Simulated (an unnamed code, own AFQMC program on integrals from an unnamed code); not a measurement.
**AlCCl (triplet): AFQMC on the coupled-cluster ladder at angle Al1–C2–Cl3 = 136.4°, cc-pVDZ**

How near does AFQMC come to the top of the ladder for AlCCl (triplet)?

Computed with the unnamed code, Gaussian basis, and an in-house AFQMC program on its integrals; all values are calculated. Level: cc-pVDZ, frozen cores.

To be run: PBE (unrestricted); r2SCAN (unrestricted); PBE0 (unrestricted); B3LYP (unrestricted); wB97M-V (unrestricted); B2PLYP (unrestricted); CCSD(T) on UHF; CCSDT(Q) on UHF; Phaseless AFQMC, CISD trial on UHF; Phaseless AFQMC, single-determinant trial on UHF; Free-projection AFQMC, CISD trial on UHF.

### 1 What is computed

The geometry derives from a PBE0/def2-TZVP stationary point (not a proven minimum). One angle is set to the value named; bond lengths are kept.

3 atoms, charge 0, spin multiplicity 3.

Atoms are counted from 1 here; the program's logs count them from 0.

Bond lengths: Al1–C2 1.945 Å, C2–Cl3 1.645 Å. Angles: Al1–C2–Cl3 136.4°.

### 2 PBE (unrestricted)

in.yaml reads:

```yaml
crystal:
  periodic: [false, false, false]
  atoms:
    - {symbol: Al, position_ang: [0.169548, 0.000000, 1.879008]}
    - {symbol: C, position_ang: [-0.552807, 0.000000, 0.072991]}
    - {symbol: Cl, position_ang: [0.058244, 0.000000, -1.454748]}
basis:
  gaussian: {orbitals: cc-pVDZ}
magnetization: {spin_polarized: true, initial_magnetization: 2}
hamiltonian: {xc: {name: PBE}}
output: {orbitals: {seedname: orbitals}}
```

Command:

```console
> dft run in.yaml --threads 1 --pin off --events-out ev --progress --plain --max-ram 1382MiB
```

Standard output:

```text
Functional definition: PBE
  name "PBE"
  cite "Perdew, Burke & Ernzerhof, Phys. Rev. Lett. 77, 3865 (1996) doi:10.1103/PhysRevLett.77.3865"
  parent pbe
  parameter kappa = 0.804
  parameter beta = 0.06672455060314922
  exchange = pbe_x(kappa = kappa, mu = beta*pi^2/3)
  correlation = pbe_c(beta = beta)
511 factors; integrals over basis functions are off by at most 1.2e-3 eV
mean field evaluation 1: about -20133.6342 eV, gradient 4.0e1 eV
mean field evaluation 2: about -20081.6276 eV, gradient 7.6e1 eV
mean field evaluation 4: about -20133.3613 eV, gradient 3.1e1 eV
mean field evaluation 8: about -20142.9414 eV, gradient 2.5e-1 eV
mean field evaluation 16: about -20142.9403 eV, gradient 4.3e-4 eV
mean field -20142.94033987 eV, -740.2394041149 hartree, gradient 7.6e-5 eV, S^2 2.025529; 0 other end points of the search recorded, 0 dependent functions left out
reference -20142.94037108 eV, -740.2394052620 hartree; 19, 17 occupied and 31, 33 virtual orbitals, 511 factors
Total energy: -20142.94037108 eV, -740.2394052620 hartree
```

Run time: 0.63 s. Hardware: 1 thread of AMD EPYC 9R45 (Zen 5), shared host.

From the report: ⟨S²⟩ of the determinant 2.026 (pure triplet: 2.00).

### 3 r2SCAN (unrestricted)

in.yaml: that of step 2 with these lines changed.

```diff
@@ -9,3 +9,2 @@
 magnetization: {spin_polarized: true, initial_magnetization: 2}
-hamiltonian: {xc: {name: PBE}}
-output: {orbitals: {seedname: orbitals}}
+hamiltonian: {xc: {name: r2SCAN}}
```

Launched as before.

Standard output:

```text
Functional definition: r2SCAN
  name "r2SCAN"
  cite "Furness, Kaplan, Ning, Perdew & Sun, J. Phys. Chem. Lett. 11, 8208 (2020) doi:10.1021/acs.jpclett.0c02405"
  cite "Furness, Kaplan, Ning, Perdew & Sun, J. Phys. Chem. Lett. 11, 9248 (2020) doi:10.1021/acs.jpclett.0c03077"
  parent r2scan
  parameter k0 = 0.174
  parameter k1 = 0.065
  parameter a1 = 4.9479
  exchange = r2scan_x(k0 = k0, k1 = k1, a1 = a1)
  correlation = r2scan_c
511 factors; integrals over basis functions are off by at most 1.2e-3 eV
mean field evaluation 1: about -20143.7656 eV, gradient 3.4e1 eV
mean field evaluation 2: about -20105.1267 eV, gradient 6.7e1 eV
mean field evaluation 4: about -20147.1312 eV, gradient 1.9e1 eV
mean field evaluation 8: about -20150.8696 eV, gradient 2.0e-1 eV
mean field evaluation 16: about -20150.8680 eV, gradient 2.6e-3 eV
mean field -20150.86804657 eV, -740.5307419626 hartree, gradient 1.8e-5 eV, S^2 2.069485; 2 other end points of the search recorded, 0 dependent functions left out
reference -20150.86805764 eV, -740.5307423694 hartree; 19, 17 occupied and 31, 33 virtual orbitals, 511 factors
Total energy: -20150.86805764 eV, -740.5307423694 hartree
```

It took 1.6 s on 1 thread of AMD EPYC 9R45 (Zen 5), shared host.

From the report: ⟨S²⟩ of the determinant 2.069 (pure triplet: 2.00).

### 4 PBE0 (unrestricted)

in.yaml: that of step 3 with these lines changed.

```diff
@@ -9,2 +9,3 @@
 magnetization: {spin_polarized: true, initial_magnetization: 2}
-hamiltonian: {xc: {name: r2SCAN}}
+hamiltonian: {xc: {name: PBE0}}
+output: {orbitals: {seedname: orbitals}}
```

Launched as before.

Standard output:

```text
Functional definition: PBE0
  name "PBE0"
  cite "Adamo & Barone, J. Chem. Phys. 110, 6158 (1999) doi:10.1063/1.478522"
  cite "Perdew, Burke & Ernzerhof, Phys. Rev. Lett. 77, 3865 (1996) doi:10.1103/PhysRevLett.77.3865"
  parent pbe
  parameter a = 0.25
  parameter kappa = 0.804
  parameter beta = 0.06672455060314922
  exchange = (1 - a)*pbe_x(kappa = kappa, mu = beta*pi^2/3) + a*exact_x
  correlation = pbe_c(beta = beta)
511 factors; integrals over basis functions are off by at most 1.2e-3 eV
mean field evaluation 1: about -20140.2608 eV, gradient 2.6e1 eV
mean field evaluation 2: about -20123.7793 eV, gradient 5.0e1 eV
mean field evaluation 4: about -20144.3143 eV, gradient 4.2e0 eV
mean field evaluation 8: about -20144.5697 eV, gradient 1.7e-1 eV
mean field evaluation 16: about -20144.5701 eV, gradient 8.6e-4 eV
mean field -20144.57011116 eV, -740.2992971052 hartree, gradient 7.2e-5 eV, S^2 2.043761; 2 other end points of the search recorded, 0 dependent functions left out
reference -20144.57013405 eV, -740.2992979461 hartree; 19, 17 occupied and 31, 33 virtual orbitals, 511 factors
Total energy: -20144.57013405 eV, -740.2992979461 hartree
```

It took 0.96 s on 1 thread of AMD EPYC 9R45 (Zen 5), shared host.

From the report: ⟨S²⟩ of the determinant 2.044 (pure triplet: 2.00).

### 5 B3LYP (unrestricted)

in.yaml: that of step 4 with these lines changed.

```diff
@@ -9,3 +9,2 @@
 magnetization: {spin_polarized: true, initial_magnetization: 2}
-hamiltonian: {xc: {name: PBE0}}
-output: {orbitals: {seedname: orbitals}}
+hamiltonian: {xc: {name: B3LYP}}
```

Launched as before.

Standard output, cut to the lines that bear on the results:

```text
Functional definition: B3LYP
  name "B3LYP"
  cite "Stephens, Devlin, Chabalowski & Frisch, J. Phys. Chem. 98, 11623 (1994) doi:10.1021/j100096a001"
  cite "Becke, Phys. Rev. A 38, 3098 (1988) doi:10.1103/PhysRevA.38.3098"
  cite "Lee, Yang & Parr, Phys. Rev. B 37, 785 (1988) doi:10.1103/PhysRevB.37.785"
  cite "Vosko, Wilk & Nusair, Can. J. Phys. 58, 1200 (1980) doi:10.1139/p80-159"
[...]
511 factors; integrals over basis functions are off by at most 1.2e-3 eV
[...]
mean field -20153.96576430 eV, -740.6445809893 hartree, gradient 8.8e-5 eV, S^2 2.026557; 0 other end points of the search recorded, 0 dependent functions left out
reference -20153.96596592 eV, -740.6445883987 hartree; 19, 17 occupied and 31, 33 virtual orbitals, 511 factors
Total energy: -20153.96596592 eV, -740.6445883987 hartree
```

It took 0.78 s on 1 thread of AMD EPYC 9R45 (Zen 5), shared host.

From the report: ⟨S²⟩ of the determinant 2.027 (pure triplet: 2.00).

### 6 wB97M-V (unrestricted)

in.yaml: that of step 5 with these lines changed.

```diff
@@ -9,2 +9,3 @@
 magnetization: {spin_polarized: true, initial_magnetization: 2}
-hamiltonian: {xc: {name: B3LYP}}
+hamiltonian: {xc: {name: wB97M-V}}
+output: {orbitals: {seedname: orbitals}}
```

Same command.

Standard output, cut to the lines that bear on the results:

```text
Functional definition: wB97M-V
  name "wB97M-V"
  cite "Mardirossian & Head-Gordon, J. Chem. Phys. 144, 214110 (2016) doi:10.1063/1.4952647"
  cite "Becke, J. Chem. Phys. 107, 8554 (1997) doi:10.1063/1.475007"
  cite "Vydrov & Van Voorhis, J. Chem. Phys. 133, 244103 (2010) doi:10.1063/1.3521275"
  # Of w^i u^j: cxij and so on, Table III.
[...]
  gx(w, u) = 1 - cx + cx01*u + cx10*w
  gss(w, u) = css00 + css04*u^4 + css10*w + css20*w^2 + css43*w^4*u^3
  gos(w, u) = cos00 + cos10*w + (cos20 + cos21*u)*w^2 + (cos60 + cos61*u)*w^6
[...]
      + integral(e_c_pw_mod_opposite_spin*gos(b97_w_opposite, b97_u_opposite)) + vv10(b, c)
511 factors; integrals over basis functions are off by at most 1.2e-3 eV
145 factors; integrals over basis functions are off by at most 1.8e-5 eV
[...]
mean field -20151.72481843 eV, -740.5622277478 hartree, gradient 8.2e-5 eV, S^2 2.012944; 0 other end points of the search recorded, 0 dependent functions left out
reference -20151.72485111 eV, -740.5622289487 hartree; 19, 17 occupied and 31, 33 virtual orbitals, 511 factors
Total energy: -20151.72485111 eV, -740.5622289487 hartree
```

Run time: 3.2 s. Hardware: 1 thread of AMD EPYC 9R45 (Zen 5), shared host.

From the report: ⟨S²⟩ of the determinant 2.013 (pure triplet: 2.00).

### 7 B2PLYP (unrestricted)

in.yaml: that of step 6 with these lines changed.

```diff
@@ -9,3 +9,3 @@
 magnetization: {spin_polarized: true, initial_magnetization: 2}
-hamiltonian: {xc: {name: wB97M-V}}
-output: {orbitals: {seedname: orbitals}}
+hamiltonian: {xc: {name: B2PLYP}}
+correlation: {electrons: outside_noble_gas}
```

Same command.

Standard output, cut to the lines that bear on the results:

```text
Functional definition: B2PLYP
  name "B2PLYP"
  cite "Grimme, J. Chem. Phys. 124, 034108 (2006) doi:10.1063/1.2148954"
  cite "Becke, Phys. Rev. A 38, 3098 (1988) doi:10.1103/PhysRevA.38.3098"
  cite "Lee, Yang & Parr, Phys. Rev. B 37, 785 (1988) doi:10.1103/PhysRevB.37.785"
[...]
511 factors; integrals over basis functions are off by at most 1.2e-3 eV
[...]
mean field -20142.22283496 eV, -740.2130362958 hartree, gradient 3.1e-6 eV, S^2 2.057607; 4 other end points of the search recorded, 0 dependent functions left out
11 core orbitals not correlated: weight in the atoms' cores, before any rotation towards them, 1.000 or more for the frozen orbitals, at most 0.000 for the correlated occupied ones
reference -20142.22296100 eV, -740.2130409276 hartree; 8, 6 occupied and 31, 33 virtual orbitals, 511 factors
second order -9.16511827 eV of doubles, -0.00000000 eV of singles
Total energy: -20144.69754293 eV, -740.3039801363 hartree
```

Wall time 1.3 s (1 thread of AMD EPYC 9R45 (Zen 5), shared host).

From the report: ⟨S²⟩ of the determinant 2.058 (pure triplet: 2.00).

### 8 CCSD(T) on UHF

in.yaml: that of step 7 with these lines changed.

```diff
@@ -9,3 +9,2 @@
 magnetization: {spin_polarized: true, initial_magnetization: 2}
-hamiltonian: {xc: {name: B2PLYP}}
-correlation: {electrons: outside_noble_gas}
+correlation: {method: ccsd_t, electrons: outside_noble_gas, hamiltonian_folder: ham}
```

Same command.

Standard output, cut to the lines that bear on the results:

```text
Functional definition: HF
  name "HF"
  cite "Fock, Z. Phys. 61, 126 (1930) doi:10.1007/BF01340294"
  parent pbe
[...]
511 factors; integrals over basis functions are off by at most 1.2e-3 eV
[...]
mean field -20114.56137829 eV, -739.1964965129 hartree, gradient 1.5e-6 eV, S^2 2.217419; 13 other end points of the search recorded, 0 dependent functions left out
determinant -20114.56137829 eV, -739.1964965129 hartree, with singles and doubles -20122.70180112 eV, -739.4956515339 hartree
determinant -20112.19843720 eV, -739.1096600295 hartree, with singles and doubles -20120.48040168 eV, -739.4140166105 hartree
determinant -20112.07028958 eV, -739.1049506911 hartree, with singles and doubles -20120.17743055 eV, -739.4028826266 hartree
determinant -20111.85964901 eV, -739.0972097931 hartree, with singles and doubles -20119.45202803 eV, -739.3762245758 hartree
determinant -20111.80990320 eV, -739.0953816682 hartree, with singles and doubles -20120.55349401 eV, -739.4167027039 hartree
determinant -20111.52527319 eV, -739.0849217082 hartree, with singles and doubles -20119.70652208 eV, -739.3855770596 hartree
determinant -20111.21629760 eV, -739.0735670646 hartree, with singles and doubles -20119.47306597 eV, -739.3769977056 hartree
11 core orbitals not correlated: weight in the atoms' cores, before any rotation towards them, 1.000 or more for the frozen orbitals, at most 0.000 for the correlated occupied ones
reference -20114.56137829 eV, -739.1964965129 hartree; 8, 6 occupied and 31, 33 virtual orbitals, 511 factors
second order -7.01496640 eV of doubles, -0.00000000 eV of singles
cycle   1  -8.14301633 eV  change   -2.6e-3 eV  update   3.4e-3
[...]
cycle  10  -8.14644610 eV  change    2.6e-6 eV  update   1.3e-5
perturbative correction -0.26005121 eV, -0.0095567056 hartree
Total energy: -20122.96787560 eV, -739.5054295907 hartree
```

Run time: 3.3 s. Hardware: 1 thread of AMD EPYC 9R45 (Zen 5), shared host.

From the report: ⟨S²⟩ of the determinant 2.217 (pure triplet: 2.00); correlation -8.4065 eV; T1 0.044; largest double amplitude 0.09.

This run also writes the integrals to the folder ham.

(Continued in part 2 of 2.)
